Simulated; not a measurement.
Formation enthalpy of some silicides

Method: PBE-D4 (PAW). In Mg₂Si an interatomic distance lies near a switch of the dispersion term, which can move the relaxed cell. References are measured values at room or unstated temperature, uncorrected, so that the deviations hold thermal and zero-point effects besides the level's error.

Values in eV/atom.

| solid | reference | PBE-D4 | deviation (eV/atom) |
|---|---|---|---|
| C11b MoSi₂ | -0.496† | -0.626 | -0.130 |
| C11b WSi₂ | -0.283† | -0.453 | -0.170 |
| A15 Mo₃Si | -0.324† | -0.378 | -0.054 |
| B20 (FeSi-type) FeSi | -0.400† | -0.644 | -0.244 |
| antifluorite Mg₂Si | -0.269† | -0.213 | +0.056 |
| fluorite CoSi₂ | -0.362† | ? | ? |

Estimate the withheld PBE-D4 value.

The deviations of the other rows run from -0.244 eV/atom to +0.056 eV/atom, with a median of -0.130 eV/atom; carried to the reference -0.362 it gives -0.492 eV/atom. The run gives -0.569 eV/atom (-0.207 eV/atom); the row was picked among those where that median comes within half of the row's own deviation. Over these 6 solids the mean deviation is -0.125 eV/atom, the mean absolute deviation 0.144 eV/atom (median 0.150 eV/atom), and the worst case B20 (FeSi-type) FeSi at -0.244 eV/atom (its reference is marked and can be at fault); the value is too low in 5 of 6 cases.

Spin–orbit coupling is left out, also for the solids with elements from indium on (C11b WSi2); its size isn't shown.

† marks references with one source in our tables, § those from which another value on file, of any temperature, differs by over 15 %.

Differences are worked out from the printed values.

The solid named is at each level's own relaxed cell; a reference phase can be a single point on another level's cell. The program's density-functional and Hartree–Fock values are scalar-relativistic unless marked +SOC, with PAW data made under PBE.

Not in this set, of the silicides and borides with a reference value in our tables and a result at some level: 25 for no value at PBE-D4 (not run, a failed fit, an unstable or unbound cell, or a value held back for tests); 12 for a reference of another kind, counted apart (AlB2-type ErSi2, Hf3Si2 (P4/mbm, No. 127), HoSi2 (I4₁/amd, No. 141), Mn2B (I4/mcm, No. 140), PrB4 (P4/mbm, No. 127) and 7 more); 4 for a doubt noted on the run at PBE-D4 (AlB2-type HfB2, AlB2-type MgB2, AlB2-type TiB2, AlB2-type ZrB2); 2 for a run that failed a test (PBE-D4) (B20 (FeSi-type) CoSi, B20 (FeSi-type) RuSi); 1 for a magnetic order that the level lost (PBE-D4) (Co2Si (Pnma, No. 62)). These can be a level's worst cases. At least 6 more with a reference value are held back for tests. Layered and molecular crystals are counted apart.

References as tabulated in Wang et al. (2021), doi:10.1038/s41598-021-94550-5; the CRC Handbook.
